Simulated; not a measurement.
# C₂H₃NOS: a spread of methods and bases

How do the results and run time of C₂H₃NOS respond when the settings are drawn wide?

The runs use an electronic-structure code, Gaussian basis; the settings change from run to run.

## (1) The relaxed structure

The structure was relaxed beforehand with PBE0-D4 in a triple-zeta def2 set.

8 atoms, charge 0, spin multiplicity 1.

Atoms are counted from 1 here; the program's logs count them from 0.

Bond lengths: O1–C2 1.342 Å, O1–H6 0.968 Å, C2–C3 1.444 Å, C2–N5 1.269 Å, C3–S4 1.618 Å, S4–H7 1.377 Å, N5–H8 1.016 Å. Angles: C2–O1–H6 106.1°, O1–C2–C3 115.7°, O1–C2–N5 121.2°, C3–C2–N5 123.1°, C2–C3–S4 119.6°, C3–S4–H7 107.2°, C2–N5–H8 111.6°.

## (2) SPW92/def2-SVP

Options: atoms shaken by 0.15 Å.

in.yaml reads:

```yaml
crystal:
  periodic: [false, false, false]
  atoms:
    - {symbol: O, position_ang: [0.747505, -0.471721, 0.858561]}
    - {symbol: C, position_ang: [-0.269916, 0.487699, 0.402840]}
    - {symbol: C, position_ang: [0.158221, 1.319153, -0.421270]}
    - {symbol: S, position_ang: [0.978167, 0.694435, -2.121978]}
    - {symbol: N, position_ang: [-1.205443, -0.307532, 0.587154]}
    - {symbol: H, position_ang: [0.567462, -1.119543, 1.767578]}
    - {symbol: H, position_ang: [1.336239, -0.426269, -1.455416]}
    - {symbol: H, position_ang: [-2.150858, 0.469307, 0.150475]}
basis:
  gaussian: {orbitals: def2-SVP}
hamiltonian: {xc: {name: SPW92}}
```

Command:

```sh
$ dft run in.yaml --threads 2 --pin off --events-out ev --progress --plain --max-ram 4352MiB
```

Output:

```text
Functional definition: SPW92
  name "SPW92"
  cite "Dirac, Proc. Camb. Phil. Soc. 26, 376 (1930) doi:10.1017/S0305004100016108"
  cite "Slater, Phys. Rev. 81, 385 (1951) doi:10.1103/PhysRev.81.385"
  cite "Perdew & Wang, Phys. Rev. B 45, 13244 (1992) doi:10.1103/PhysRevB.45.13244"
  exchange = slater_x
  correlation = pw_c
1010 factors; their error is unknown
mean field evaluation 1: about -16365.8798 eV, gradient 1.0e2 eV
mean field evaluation 2: about -15883.9619 eV, gradient 3.9e2 eV
mean field evaluation 4: about -16334.8042 eV, gradient 1.4e2 eV
mean field evaluation 8: about -16396.0901 eV, gradient 1.2e-2 eV
mean field evaluation 16: about -16390.9040 eV, gradient 1.4e1 eV
mean field -16396.03153258 eV, -602.5430451929 hartree, gradient 2.2e-5 eV, S^2 0.000000; 2 other end points of the search recorded, 0 dependent functions left out
reference -16396.03155811 eV, -602.5430461313 hartree; 23, 23 occupied and 66, 66 virtual orbitals, 1010 factors
Total energy: -16396.03155811 eV, -602.5430461313 hartree
```

Wall time 1.1 s (2 threads of Arm Neoverse V1, shared host).

## (3) B97/aug-pcseg-2

Options: charge +1, multiplicity 2.

in.yaml reads:

```yaml
crystal:
  periodic: [false, false, false]
  atoms:
    - {symbol: O, position_ang: [0.818818, -0.448313, 1.098803]}
    - {symbol: C, position_ang: [-0.194030, 0.126605, 0.432589]}
    - {symbol: C, position_ang: [0.182710, 1.120767, -0.544966]}
    - {symbol: S, position_ang: [1.020701, 0.676689, -1.856174]}
    - {symbol: N, position_ang: [-1.398018, -0.214019, 0.645527]}
    - {symbol: H, position_ang: [0.410864, -1.032819, 1.754319]}
    - {symbol: H, position_ang: [1.300806, -0.665453, -1.725986]}
    - {symbol: H, position_ang: [-2.049652, 0.379443, 0.140186]}
basis:
  gaussian: {orbitals: aug-pcseg-2}
total_charge: 1
magnetization: {spin_polarized: true, initial_magnetization: 1}
hamiltonian: {xc: {name: B97}}
output: {forces: true}
```

Same command.

Output, cut to the lines that bear on the results:

```text
Functional definition: B97
  name "B97"
  cite "Becke, J. Chem. Phys. 107, 8554 (1997) doi:10.1063/1.475007"
[...]
      + integral(e_c_pw_opposite_spin*poly(b97_u_opposite, cos0, cos1, cos2))
1297 factors; their error is unknown
[...]
mean field -16482.92574837 eV, -605.7363487244 hartree, gradient 3.9e-5 eV, S^2 0.783610; 4 other end points of the search recorded, 0 dependent functions left out
[...]
reference -16482.92578275 eV, -605.7363499876 hartree; 23, 22 occupied and 280, 281 virtual orbitals, 1297 factors
Total energy: -16482.92578275 eV, -605.7363499876 hartree
Atom 0 at     0.818818    -0.448313     1.098803 Å, force    -0.369598     0.526640    -0.628422 eV/Å
Atom 1 at    -0.194030     0.126605     0.432589 Å, force     0.954781     0.217525     1.583205 eV/Å
Atom 2 at     0.182710     1.120767    -0.544966 Å, force     0.703079    -2.030510    -0.305715 eV/Å
Atom 3 at     1.020701     0.676689    -1.856174 Å, force     0.361529     1.365277    -1.134943 eV/Å
Atom 4 at    -1.398018    -0.214019     0.645527 Å, force    -0.890923    -0.031983    -0.377825 eV/Å
Atom 5 at     0.410864    -1.032819     1.754319 Å, force     0.120831    -0.146675     0.274142 eV/Å
Atom 6 at     1.300806    -0.665453    -1.725986 Å, force    -0.392027     0.080379     0.537664 eV/Å
Atom 7 at    -2.049652     0.379443     0.140186 Å, force    -0.487672     0.019347     0.051895 eV/Å
Dipole moment:     0.032382    -0.035936    -0.375956 e Å
```

Run time: 55 s. Hardware: 2 threads of Arm Neoverse V1, shared host; peak memory 1.2 GiB.

Largest force 2.170 eV/Å, ⟨S²⟩ 0.784.

## (4) B97M-V/def2-mTZVPP

Set apart from the defaults: finite nuclei.

Changes to in.yaml since step 3:

```diff
@@ -12,6 +12,4 @@
 basis:
-  gaussian: {orbitals: aug-pcseg-2}
-total_charge: 1
-magnetization: {spin_polarized: true, initial_magnetization: 1}
-hamiltonian: {xc: {name: B97}}
+  gaussian: {orbitals: def2-mTZVPP, nuclear_model: gaussian}
+hamiltonian: {xc: {name: B97M-V}}
 output: {forces: true}
```

Launched as before.

Output, cut to the lines that bear on the results:

```text
Functional definition: B97M-V
  name "B97M-V"
  cite "Mardirossian & Head-Gordon, J. Chem. Phys. 142, 074111 (2015) doi:10.1063/1.4907719"
  cite "Becke, J. Chem. Phys. 107, 8554 (1997) doi:10.1063/1.475007"
  cite "Vydrov & Van Voorhis, J. Chem. Phys. 133, 244103 (2010) doi:10.1063/1.3521275"
  # Of w^i u^j: cxij and so on, Table III.
[...]
  gx(w, u) = cx00 + cx01*u + cx02*u^2 + (cx10 + cx11*u)*w
  gss(w, u) = css00 + css02*u^2 + css10*w + (css32*w^3 + css42*w^4)*u^2
  gos(w, u) = cos00 + cos01*u + cos03*u^3 + cos10*w + cos32*w^3*u^2
[...]
      + integral(e_c_pw_mod_opposite_spin*gos(b97_w_opposite, b97_u_opposite)) + vv10(b, c)
1095 factors; their error is unknown
[...]
mean field -16491.08786499 eV, -606.0363009776 hartree, gradient 1.1e-5 eV, S^2 0.000000; 0 other end points of the search recorded, 0 dependent functions left out
[...]
reference -16491.08790762 eV, -606.0363025441 hartree; 23, 23 occupied and 105, 105 virtual orbitals, 1095 factors
Total energy: -16491.08790762 eV, -606.0363025441 hartree
Atom 0 at     0.818818    -0.448313     1.098803 Å, force     0.111497    -0.111978     0.116390 eV/Å
Atom 1 at    -0.194030     0.126605     0.432589 Å, force    -0.015771     0.255181    -0.325868 eV/Å
Atom 2 at     0.182710     1.120767    -0.544966 Å, force    -0.422103     0.150520     0.735758 eV/Å
Atom 3 at     1.020701     0.676689    -1.856174 Å, force     0.340943    -0.124231    -0.575137 eV/Å
Atom 4 at    -1.398018    -0.214019     0.645527 Å, force    -0.195917    -0.030424     0.017327 eV/Å
Atom 5 at     0.410864    -1.032819     1.754319 Å, force     0.022776     0.030597    -0.025373 eV/Å
Atom 6 at     1.300806    -0.665453    -1.725986 Å, force     0.040817    -0.125587     0.005307 eV/Å
Atom 7 at    -2.049652     0.379443     0.140186 Å, force     0.117757    -0.044077     0.051596 eV/Å
Dipole moment:     0.203834    -0.304237    -0.191727 e Å
```

It took 9 s on 2 threads of Arm Neoverse V1, shared host.

Largest force 0.861 eV/Å, dipole 1.99 D.

## (5) rPW86-PBE/def2-mTZVP

Options: D3(BJ) dispersion, the search for lower states set to full.

Changes to in.yaml since step 4:

```diff
@@ -12,4 +12,5 @@
 basis:
-  gaussian: {orbitals: def2-mTZVPP, nuclear_model: gaussian}
-hamiltonian: {xc: {name: B97M-V}}
+  gaussian: {orbitals: def2-mTZVP}
+hamiltonian: {xc: {name: rPW86-PBE}, dispersion: d3bj}
+scf: {lower_state_search: full}
 output: {forces: true}
```

Same command.

Output, cut to the lines that bear on the results:

```text
Functional definition: rPW86-PBE
  name "rPW86-PBE"
  cite "Murray, Lee & Langreth, J. Chem. Theory Comput. 5, 2754 (2009) doi:10.1021/ct900365q"
  cite "Perdew, Burke & Ernzerhof, Phys. Rev. Lett. 77, 3865 (1996) doi:10.1103/PhysRevLett.77.3865"
  parent pbe
[...]
1016 factors; their error is unknown
[...]
mean field -16515.58253650 eV, -606.9364635525 hartree, gradient 3.4e-5 eV, S^2 0.000000; 0 other end points of the search recorded, 0 dependent functions left out
[...]
reference -16515.58263145 eV, -606.9364670417 hartree; 23, 23 occupied and 89, 89 virtual orbitals, 1016 factors
Total energy: -16515.76428685 eV, -606.9431427548 hartree
Atom 0 at     0.818818    -0.448313     1.098803 Å, force     1.086459    -0.066411     0.073134 eV/Å
Atom 1 at    -0.194030     0.126605     0.432589 Å, force     0.353315     0.715623    -0.584520 eV/Å
Atom 2 at     0.182710     1.120767    -0.544966 Å, force    -0.535591     0.374273     0.781299 eV/Å
Atom 3 at     1.020701     0.676689    -1.856174 Å, force     0.424252     0.349133    -0.961262 eV/Å
Atom 4 at    -1.398018    -0.214019     0.645527 Å, force    -0.888976    -0.483387     0.291985 eV/Å
Atom 5 at     0.410864    -1.032819     1.754319 Å, force    -0.246847    -0.450205     0.521270 eV/Å
Atom 6 at     1.300806    -0.665453    -1.725986 Å, force     0.178844    -0.654375     0.027654 eV/Å
Atom 7 at    -2.049652     0.379443     0.140186 Å, force    -0.371456     0.215349    -0.149561 eV/Å
Dipole moment:     0.196708    -0.293116    -0.217762 e Å
```

It took 4.8 s on 2 threads of Arm Neoverse V1, shared host.

Largest force 1.107 eV/Å, dipole 1.99 D.

## (6) HSE06/aug-cc-pVDZ

Set apart from the defaults: multiplicity 3, the search for lower states set to light.

Changes to in.yaml since step 5:

```diff
@@ -12,5 +12,6 @@
 basis:
-  gaussian: {orbitals: def2-mTZVP}
-hamiltonian: {xc: {name: rPW86-PBE}, dispersion: d3bj}
-scf: {lower_state_search: full}
+  gaussian: {orbitals: aug-cc-pVDZ}
+magnetization: {spin_polarized: true, initial_magnetization: 2}
+hamiltonian: {xc: {name: HSE06}}
+scf: {lower_state_search: light}
 output: {forces: true}
```

Same command.

Output, cut to the lines that bear on the results:

```text
Functional definition: HSE06
  name "HSE06"
  cite "Heyd, Scuseria & Ernzerhof, J. Chem. Phys. 118, 8207 (2003) doi:10.1063/1.1564060"
  cite "Krukau, Vydrov, Izmaylov & Scuseria, J. Chem. Phys. 125, 224106 (2006) doi:10.1063/1.2404663"
  cite "Heyd & Scuseria, J. Chem. Phys. 120, 7274 (2004) doi:10.1063/1.1668634"
  cite "Ernzerhof & Perdew, J. Chem. Phys. 109, 3313 (1998) doi:10.1063/1.476928"
  cite "Perdew, Burke & Ernzerhof, Phys. Rev. Lett. 77, 3865 (1996) doi:10.1103/PhysRevLett.77.3865"
  parent pbe
[...]
  # The whole range is PBE's own exchange, as in plane waves. The composition of these papers is wPBEh.
[...]
1459 factors; integrals over basis functions are off by at most 9.9e-4 eV
195 factors; integrals over basis functions are off by at most 8.5e-7 eV
[...]
mean field -16481.45150882 eV, -605.6821714201 hartree, gradient 5.0e-5 eV, S^2 2.019875; 0 other end points of the search recorded, 0 dependent functions left out
[...]
reference -16481.45157838 eV, -605.6821739763 hartree; 24, 22 occupied and 122, 124 virtual orbitals, 1459 factors
Total energy: -16481.45157838 eV, -605.6821739763 hartree
Atom 0 at     0.818818    -0.448313     1.098803 Å, force     0.225192    -0.230611     0.081158 eV/Å
Atom 1 at    -0.194030     0.126605     0.432589 Å, force    -0.443477     1.419274     0.162942 eV/Å
Atom 2 at     0.182710     1.120767    -0.544966 Å, force    -0.857611    -1.011092     2.352156 eV/Å
Atom 3 at     1.020701     0.676689    -1.856174 Å, force     2.195646     0.169249    -3.751755 eV/Å
Atom 4 at    -1.398018    -0.214019     0.645527 Å, force    -0.799612    -0.518248     0.894517 eV/Å
Atom 5 at     0.410864    -1.032819     1.754319 Å, force     0.001463    -0.101689    -0.045892 eV/Å
Atom 6 at     1.300806    -0.665453    -1.725986 Å, force    -0.354714     0.339942     0.541402 eV/Å
Atom 7 at    -2.049652     0.379443     0.140186 Å, force     0.033111    -0.066826    -0.234529 eV/Å
Dipole moment:     0.044967    -0.128575    -0.048159 e Å
```

Wall time 9.5 s (2 threads of Arm Neoverse V1, shared host); peak memory 0.53 GiB.

Largest force 4.350 eV/Å, dipole 0.69 D, ⟨S²⟩ 2.020.

## (7) B97M-V/def2-TZVPD

Set apart from the defaults: density fitting with def2-universal-jkfit, relativity set to none.

Changes to in.yaml since step 6:

```diff
@@ -12,6 +12,3 @@
 basis:
-  gaussian: {orbitals: aug-cc-pVDZ}
-magnetization: {spin_polarized: true, initial_magnetization: 2}
-hamiltonian: {xc: {name: HSE06}}
-scf: {lower_state_search: light}
-output: {forces: true}
+  gaussian: {orbitals: def2-TZVPD, fitting: {mean_field: def2-universal-jkfit}}
+hamiltonian: {xc: {name: B97M-V}, pseudopotentials: {relativity: none}}
```

Launched as before.

Output, cut to the lines that bear on the results:

```text
Functional definition: B97M-V
  name "B97M-V"
  cite "Mardirossian & Head-Gordon, J. Chem. Phys. 142, 074111 (2015) doi:10.1063/1.4907719"
  cite "Becke, J. Chem. Phys. 107, 8554 (1997) doi:10.1063/1.475007"
  cite "Vydrov & Van Voorhis, J. Chem. Phys. 133, 244103 (2010) doi:10.1063/1.3521275"
  # Of w^i u^j: cxij and so on, Table III.
[...]
  gx(w, u) = cx00 + cx01*u + cx02*u^2 + (cx10 + cx11*u)*w
  gss(w, u) = css00 + css02*u^2 + css10*w + (css32*w^3 + css42*w^4)*u^2
  gos(w, u) = cos00 + cos01*u + cos03*u^3 + cos10*w + cos32*w^3*u^2
[...]
      + integral(e_c_pw_mod_opposite_spin*gos(b97_w_opposite, b97_u_opposite)) + vv10(b, c)
486 factors; integrals over basis functions are off by at most 8.8e-1 eV
[...]
mean field -16491.68302080 eV, -606.0581725502 hartree, gradient 3.3e-5 eV, S^2 0.000000; 0 other end points of the search recorded, 0 dependent functions left out
reference -16491.68309897 eV, -606.0581754230 hartree; 23, 23 occupied and 201, 201 virtual orbitals, 486 factors
Total energy: -16491.68309897 eV, -606.0581754230 hartree
```

It took 12 s on 2 threads of Arm Neoverse V1, shared host; peak memory 0.33 GiB.

## (8) r2SCAN/def2-TZVP

Options: charge +1, multiplicity 2, coordinates scaled by 1.12.

in.yaml reads:

```yaml
crystal:
  periodic: [false, false, false]
  atoms:
    - {symbol: O, position_ang: [0.917076, -0.502111, 1.230659]}
    - {symbol: C, position_ang: [-0.217313, 0.141798, 0.484499]}
    - {symbol: C, position_ang: [0.204636, 1.255259, -0.610362]}
    - {symbol: S, position_ang: [1.143185, 0.757892, -2.078914]}
    - {symbol: N, position_ang: [-1.565780, -0.239701, 0.722990]}
    - {symbol: H, position_ang: [0.460168, -1.156757, 1.964838]}
    - {symbol: H, position_ang: [1.456903, -0.745307, -1.933104]}
    - {symbol: H, position_ang: [-2.295610, 0.424976, 0.157008]}
basis:
  gaussian: {orbitals: def2-TZVP}
total_charge: 1
magnetization: {spin_polarized: true, initial_magnetization: 1}
hamiltonian: {xc: {name: r2SCAN}}
```

The command is unchanged.

Output, cut to the lines that bear on the results:

```text
Functional definition: r2SCAN
  name "r2SCAN"
  cite "Furness, Kaplan, Ning, Perdew & Sun, J. Phys. Chem. Lett. 11, 8208 (2020) doi:10.1021/acs.jpclett.0c02405"
  cite "Furness, Kaplan, Ning, Perdew & Sun, J. Phys. Chem. Lett. 11, 9248 (2020) doi:10.1021/acs.jpclett.0c03077"
  parent r2scan
[...]
1059 factors; their error is unknown
[...]
mean field -16479.86476785 eV, -605.6238597650 hartree, gradient 2.2e-5 eV, S^2 0.878038; 8 other end points of the search recorded, 0 dependent functions left out
reference -16479.86477955 eV, -605.6238601949 hartree; 23, 22 occupied and 156, 157 virtual orbitals, 1059 factors
Total energy: -16479.86477955 eV, -605.6238601949 hartree
```

Run time: 20 s. Hardware: 2 threads of Arm Neoverse V1, shared host; peak memory 0.31 GiB.

⟨S²⟩ 0.878. The spin excess of 0.13 shows a contaminated determinant.

## (9) B97/aug-cc-pVDZ

Options: charge -1, multiplicity 2, the search for lower states set to light.

in.yaml reads:

```yaml
crystal:
  periodic: [false, false, false]
  atoms:
    - {symbol: O, position_ang: [0.818818, -0.448313, 1.098803]}
    - {symbol: C, position_ang: [-0.194030, 0.126605, 0.432589]}
    - {symbol: C, position_ang: [0.182710, 1.120767, -0.544966]}
    - {symbol: S, position_ang: [1.020701, 0.676689, -1.856174]}
    - {symbol: N, position_ang: [-1.398018, -0.214019, 0.645527]}
    - {symbol: H, position_ang: [0.410864, -1.032819, 1.754319]}
    - {symbol: H, position_ang: [1.300806, -0.665453, -1.725986]}
    - {symbol: H, position_ang: [-2.049652, 0.379443, 0.140186]}
basis:
  gaussian: {orbitals: aug-cc-pVDZ}
total_charge: -1
magnetization: {spin_polarized: true, initial_magnetization: 1}
hamiltonian: {xc: {name: B97}}
scf: {lower_state_search: light}
```

Same command.

Output, cut to the lines that bear on the results:

```text
Functional definition: B97
  name "B97"
  cite "Becke, J. Chem. Phys. 107, 8554 (1997) doi:10.1063/1.475007"
[...]
      + integral(e_c_pw_opposite_spin*poly(b97_u_opposite, cos0, cos1, cos2))
1391 factors; their error is unknown
[...]
mean field -16490.78886554 eV, -606.0253129505 hartree, gradient 3.4e-5 eV, S^2 0.756846; 3 other end points of the search recorded, 0 dependent functions left out
reference -16490.78890728 eV, -606.0253144844 hartree; 24, 23 occupied and 122, 123 virtual orbitals, 1391 factors
Total energy: -16490.78890728 eV, -606.0253144844 hartree
```

It took 18 s on 2 threads of Arm Neoverse V1, shared host; peak memory 0.56 GiB.

⟨S²⟩ 0.757.

## (10) The runs in one table

```tsv
level	charge	multiplicity	geometry	functions	energy (eV)	time
SPW92/def2-SVP	0	1	shaken	89	-16396.032	1.1 s
B97/aug-pcseg-2	1	2	relaxed	303	-16482.926	55 s
B97M-V/def2-mTZVPP	0	1	relaxed	128	-16491.088	9 s
rPW86-PBE/def2-mTZVP	0	1	relaxed	112	-16515.764	4.8 s
HSE06/aug-cc-pVDZ	0	3	relaxed	146	-16481.452	9.5 s
B97M-V/def2-TZVPD	0	1	relaxed	224	-16491.683	12 s
r2SCAN/def2-TZVP	1	2	scaled	179	-16479.865	20 s
B97/aug-cc-pVDZ	-1	2	relaxed	146	-16490.789	18 s
```

## (11) Summary of results

| quantity | value |
| --- | --- |
| runs | 8 |
| quickest | SPW92/def2-SVP, 1.1 s |
| slowest | B97/aug-pcseg-2, 55 s |
| spread of total energies, same state and geometry | 24.7 eV |
| dipole, same state and geometry | 1.99 to 1.99 D |

What this shows: Run time spans a factor of 52, from SPW92/def2-SVP to B97/aug-pcseg-2. The jobs differ in tasks and options as well as level. At the PBE0-D4/def2-TZVP geometry and in the same state, runs without warnings or point charges leave forces up to 1.11 eV/Å (rPW86-PBE/def2-mTZVP).
